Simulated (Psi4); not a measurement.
# A workflow on N2 (nitrogen)

We compute a structure relaxation (singlet N2, SVWN-RPA/6-311G**), then a single-point energy (doublet [N2]+, USVWN-RPA/6-311G**), then a geometry optimisation (doublet [N2]+, USVWN-RPA/6-311G**), then a single-point energy (singlet N2, SVWN-RPA/6-311G**) of N2. 

The results are computed with Psi4 1.11.

**What was measured.**

From NIST CCCBDB, for the gas: adiabatic ionisation energy 15.58 eV.

From Huber and Herzberg, Constants of Diatomic Molecules, for the gas: bond length 1.09769 Å.

How close the calculation comes is told below.

### 1 The molecule

N2: 2 atoms, total charge 0, spin state singlet. SMILES: `N#N`. The coordinates come from a PBE0-D4/def2-TZVP relaxation. The run starts from this shape.

Bond lengths: N1–N2 1.090 Å.

### 2 A structure relaxation at SVWN-RPA/6-311G(d,p) (density fitting) (run 1)

job.py reads:

```python
import psi4

psi4.set_memory(1600000000)
psi4.set_num_threads(1)
psi4.set_output_file('run.log', False)

geom = psi4.geometry("""
0 1
N      0.465500    -0.150300     0.239800
N     -0.465500     0.150300    -0.239800
""")

psi4.set_options({
    'basis': '6-311G**',
})

result, w = psi4.optimize('svwn', return_wfn=True)
print(f'total energy {result:.8f} hartree = {result * 27.211386:.5f} eV')
geom.save_xyz_file('final.xyz', False)
```

The run is started by

```console
$ python job.py
```

run.log:

```text
[...]
  Running in d2h symmetry.
[...]
  Nuclear repulsion =   23.798341769446314
[...]
  Multiplicity = 1
[...]
  Nalpha       = 7
  Nbeta        = 7
[...]
    Number of basis functions: 36
[...]
   @DF-RKS iter   0:  -108.94378438301356   -1.08944e+02   2.47475e-03
[...]
   @DF-RKS iter   5:  -108.94788530954941   -4.42810e-11   3.18703e-09 DIIS
[...]
    Orbital Energies [Eh]
    ---------------------
    Doubly Occupied:
       1Ag   -13.970883     1B3u  -13.969862     2Ag    -1.055671
       2B3u   -0.504420     1B2u   -0.449968     1B1u   -0.449968
       3Ag    -0.392086
[...]
  @DF-RKS Final Energy:  -108.94788530954941
   => Energetics <=
    Nuclear Repulsion Energy =             23.6015937412739447
    One-Electron Energy =                -194.5150327216420578
    Two-Electron Energy =                  75.0337881531791027
    DFT Exchange-Correlation Energy =     -13.0682344823604009
    Empirical Dispersion Energy =           0.0000000000000000
    VV10 Nonlocal Energy =                  0.0000000000000000
    Total Energy =                       -108.9478853095494060
[...]
 Multipole Moments:
 ------------------------------------------------------------------------------------
     Multipole            Electronic (a.u.)      Nuclear  (a.u.)        Total (a.u.)
 ------------------------------------------------------------------------------------
 L = 1.  Multiply by 2.5417464519 to convert [e a0] to [Debye]
 Dipole X            :          0.0000000            0.0000000            0.0000000
 Dipole Y            :          0.0000000            0.0000000            0.0000000
 Dipole Z            :          0.0000000            0.0000000            0.0000000
 Magnitude           :                                                    0.0000000
[...]
  -Total Gradient:
     Atom            X                  Y                   Z
    ------   -----------------  -----------------  -----------------
       1       -0.000132722042    -0.000000000000     0.000000000000
       2        0.000132722042     0.000000000000     0.000000000000
[...]
    Final optimized geometry and variables:
    Molecular point group: d2h
    Full point group: D_inf_h
    Geometry (in Angstrom), charge = 0, multiplicity = 1:
    N            0.549320601123     0.000000000000     0.000000000000
    N           -0.549320601123    -0.000000000000     0.000000000000
```

On the terminal:

```text
Optimizer: Optimization complete!
total energy -108.94788531 hartree = -2964.62296 eV
```

Run time: 3.6 s. Hardware: 1 thread of Intel Xeon at 2.60GHz (Ice Lake), shared host; peak memory 0.23 GiB.

Steps, from the record of the run:

| step | energy from the first frame kept (eV) | largest force (eV/Å) |
| --- | --- | --- |
| 0 | 0.0000 | 1.4037 |
| 1 | -0.0062 | 0.2145 |
| 2 | -0.0063 | 0.0068 |

After the run. Bond lengths: N1–N2 1.099 Å.

### 3 The doublet cation: the energy at USVWN-RPA/6-311G(d,p) (density fitting) (run 2)

input.in reads:

```
memory 1600 mb

molecule mol {
  1 2
  N      0.469381    -0.151553     0.241799
  N     -0.469381     0.151553    -0.241799
  symmetry c1
}

set globals {
  basis 6-311G**
  reference uks
}

E, wfn = energy("svwn", return_wfn=True)
```

The run is started by

```console
$ psi4 -n 1 input.in input.out
```

input.out:

```text
[...]
  Running in c1 symmetry.
[...]
  Nuclear repulsion =   23.601575417380410
[...]
  Multiplicity = 2
[...]
  Nalpha       = 7
  Nbeta        = 6
[...]
    Number of basis functions: 36
[...]
   @DF-UKS iter   1:  -108.34690063435785    2.04402e-01   4.36799e-03 DIIS/ADIIS
[...]
   @DF-UKS iter   6:  -108.35577427418716   -7.40224e-09   1.30594e-07 DIIS
[...]
   @S^2 Observed:                7.511437426E-01
[...]
    Orbital Energies [Eh]
    ---------------------
    Alpha Occupied:
       1A    -14.467414     2A    -14.466418     3A     -1.501764
       4A     -0.955878     5A     -0.870565     6A     -0.870565
       7A     -0.855949
    Alpha Virtual:
       8A     -0.513807     9A     -0.513807    10A      0.005221
      11A      0.113642    12A      0.113642    13A      0.121302
      14A      0.170940    15A      0.249974    16A      0.266327
      17A      0.266327    18A      0.675034    19A      1.159936
      20A      1.159936    21A      1.163622    22A      1.163623
      23A      1.640780    24A      1.640780    25A      1.879297
[...]
  @DF-UKS Final Energy:  -108.35577427418716
   => Energetics <=
    Nuclear Repulsion Energy =             23.6015754173804098
    One-Electron Energy =                -188.2360524507517709
    Two-Electron Energy =                  68.9077668169103674
    DFT Exchange-Correlation Energy =     -12.6290640577261666
    Empirical Dispersion Energy =           0.0000000000000000
    VV10 Nonlocal Energy =                  0.0000000000000000
    Total Energy =                       -108.3557742741871550
[...]
 Multipole Moments:
 ------------------------------------------------------------------------------------
     Multipole            Electronic (a.u.)      Nuclear  (a.u.)        Total (a.u.)
 ------------------------------------------------------------------------------------
 L = 1.  Multiply by 2.5417464519 to convert [e a0] to [Debye]
 Dipole X            :          0.0000000            0.0000000            0.0000000
 Dipole Y            :          0.0000000            0.0000000            0.0000000
 Dipole Z            :         -0.0000000            0.0000000           -0.0000000
 Magnitude           :                                                    0.0000000
[...]
```

Wall time 2 s (1 thread of Intel Xeon at 2.60GHz (Ice Lake), shared host); peak memory 0.2 GiB.

### 4 The doublet cation: a structure relaxation at USVWN-RPA/6-311G(d,p) (density fitting) (run 3)

input.in reads:

```
memory 1600 mb

molecule {
  1 2
  N      0.469381    -0.151553     0.241799
  N     -0.469381     0.151553    -0.241799
  symmetry c1
}

set basis 6-311G**
set reference uks

e_tot = opt("svwn")
```

The run is started by

```console
$ psi4 input.in input.out -n 1
```

input.out, cut to the lines that bear on the results:

```text
[...]
  Running in c1 symmetry.
[...]
  Nuclear repulsion =   23.601575417380410
[...]
  Multiplicity = 2
[...]
  Nalpha       = 7
  Nbeta        = 6
[...]
    Number of basis functions: 36
[...]
   @DF-UKS iter   1:  -108.34690063435785    2.04402e-01   4.36799e-03 ADIIS/DIIS
[...]
   @DF-UKS iter   5:  -108.35606941114320   -2.01794e-11   5.48500e-09 DIIS
[...]
   @S^2 Observed:                7.511733603E-01
[...]
  @DF-UKS Final Energy:  -108.35606941114320
   => Energetics <=
    Nuclear Repulsion Energy =             23.3778845389828334
    One-Electron Energy =                -187.8171821181400389
    Two-Electron Energy =                  68.6994154482563317
    DFT Exchange-Correlation Energy =     -12.6161872802423289
    Empirical Dispersion Energy =           0.0000000000000000
    VV10 Nonlocal Energy =                  0.0000000000000000
    Total Energy =                       -108.3560694111431957
[...]
 Multipole Moments:
 ------------------------------------------------------------------------------------
     Multipole            Electronic (a.u.)      Nuclear  (a.u.)        Total (a.u.)
 ------------------------------------------------------------------------------------
 L = 1.  Multiply by 2.5417464519 to convert [e a0] to [Debye]
 Dipole X            :          0.0000027            0.0000000            0.0000027
 Dipole Y            :          0.0000000            0.0000000            0.0000000
 Dipole Z            :          0.0000000            0.0000000            0.0000000
 Magnitude           :                                                    0.0000027
[...]
  -Total Gradient:
     Atom            X                  Y                   Z
    ------   -----------------  -----------------  -----------------
       1       -0.000172662442    -0.000000000000     0.000000000000
       2        0.000172662443    -0.000000000000    -0.000000000000
[...]
    Final optimized geometry and variables:
    Molecular point group: c1
    Full point group: D_inf_h
    Geometry (in Angstrom), charge = 1, multiplicity = 2:
    N            0.554577196230    -0.000000000000    -0.000000000000
    N           -0.554577196230     0.000000000000     0.000000000000
    Psi4 run time: 0:00:02.98
[...]
```

Standard output:

```text
Optimizer: Optimization complete!
```

It took 4.2 s on 1 thread of Intel Xeon at 2.60GHz (Ice Lake), shared host; peak memory 0.23 GiB.

Steps, from the record of the run:

| step | energy from the first frame kept (eV) | largest force (eV/Å) |
| --- | --- | --- |
| 0 | 0.0000 | 1.5392 |
| 1 | -0.0078 | 0.2373 |
| 2 | -0.0080 | 0.0089 |

After the run. Bond lengths: N1–N2 1.109 Å.

### 5 A single-point energy at SVWN-RPA/6-311G(d,p) (density fitting) (run 4)

job.py reads:

```python
import psi4

psi4.set_memory('1600 MB')
psi4.set_num_threads(1)
psi4.core.set_output_file('psi4.out', False)

m = psi4.geometry("""
0 1
N      0.473872    -0.153003     0.244113
N     -0.473872     0.153003    -0.244113
symmetry c1
""")

psi4.set_options({
    'reference': 'rks',
})

e_tot = psi4.energy("svwn/6-311G**")
print('E =', round(e_tot, 9))
```

The run is started by

```console
$ python job.py
```

psi4.out:

```text
[...]
  Running in c1 symmetry.
[...]
  Nuclear repulsion =   23.377889077506030
[...]
  Multiplicity = 1
[...]
  Nalpha       = 7
  Nbeta        = 7
[...]
    Number of basis functions: 36
[...]
   @DF-RKS iter   1:  -108.88658100958962   -3.52334e-01   1.05594e-02 DIIS/ADIIS
[...]
   @DF-RKS iter   6:  -108.94759285072354   -5.58869e-09   1.06325e-07 DIIS
[...]
    Orbital Energies [Eh]
    ---------------------
    Doubly Occupied:
       1A    -13.973528     2A    -13.972637     3A     -1.049946
       4A     -0.507124     5A     -0.446907     6A     -0.446907
       7A     -0.391774
[...]
  @DF-RKS Final Energy:  -108.94759285072354
   => Energetics <=
    Nuclear Repulsion Energy =             23.3778890775060297
    One-Electron Energy =                -194.0840281008224224
    Two-Electron Energy =                  74.8136660923011334
    DFT Exchange-Correlation Energy =     -13.0551199197082965
    Empirical Dispersion Energy =           0.0000000000000000
    VV10 Nonlocal Energy =                  0.0000000000000000
    Total Energy =                       -108.9475928507235380
[...]
 Multipole Moments:
 ------------------------------------------------------------------------------------
     Multipole            Electronic (a.u.)      Nuclear  (a.u.)        Total (a.u.)
 ------------------------------------------------------------------------------------
 L = 1.  Multiply by 2.5417464519 to convert [e a0] to [Debye]
 Dipole X            :          0.0000000            0.0000000            0.0000000
 Dipole Y            :         -0.0000000            0.0000000           -0.0000000
 Dipole Z            :          0.0000000            0.0000000            0.0000000
 Magnitude           :                                                    0.0000000
[...]
```

On the terminal:

```text
E = -108.947592851
```

Wall time 1.9 s (1 thread of Intel Xeon at 2.60GHz (Ice Lake), shared host); peak memory 0.2 GiB.

### 6 Summary of results

```
                                                               quantity          value
                      run 1, SVWN-RPA/6-311G**: total energy at the end  -108.94789 Eh
                                run 1, SVWN-RPA/6-311G**: dipole moment         0.00 D
                                  run 1, SVWN-RPA/6-311G**: HOMO energy      -10.67 eV
                                  run 1, SVWN-RPA/6-311G**: LUMO energy       -2.46 eV
                                run 1, SVWN-RPA/6-311G**: HOMO–LUMO gap        8.20 eV
                                  run 1, SVWN-RPA/6-311G**: bond length        1.099 Å
                                    doublet cation, run 2: total energy  -108.35577 Eh
              doublet cation, run 2: HOMO energy (highest over α and β)      -23.23 eV
               doublet cation, run 2: LUMO energy (lowest over α and β)      -21.60 eV
                                            doublet cation, run 2: ⟨S²⟩          0.751
                         doublet cation, run 3: total energy at the end  -108.35607 Eh
              doublet cation, run 3: HOMO energy (highest over α and β)      -23.13 eV
               doublet cation, run 3: LUMO energy (lowest over α and β)      -21.58 eV
                                     doublet cation, run 3: bond length        1.109 Å
                                            doublet cation, run 3: ⟨S²⟩          0.751
                                 run 4, SVWN-RPA/6-311G**: total energy  -108.94759 Eh
                                  run 4, SVWN-RPA/6-311G**: HOMO energy      -10.66 eV
                                  run 4, SVWN-RPA/6-311G**: LUMO energy       -2.59 eV
                                run 4, SVWN-RPA/6-311G**: HOMO–LUMO gap        8.07 eV
adiabatic ionisation energy (to the doublet cation, no zero-point term)      16.104 eV
```

**Reading.** The adiabatic ionisation energy (to the doublet cation, no zero-point term) is 16.10 eV (1554 kJ/mol). The measured adiabatic value is 15.58 eV (NIST CCCBDB), which includes the change in zero-point energy. The optimisation (run 1, SVWN-RPA/6-311G**) took 3 steps and changed the energy by -0.006 eV. At SVWN-RPA/6-311G**: The measured bond length is 1.098 Å (Huber and Herzberg, Constants of Diatomic Molecules); the computed value is within 0.001 Å. The optimisation (doublet cation, run 3) took 3 steps and changed the energy by -0.008 eV.
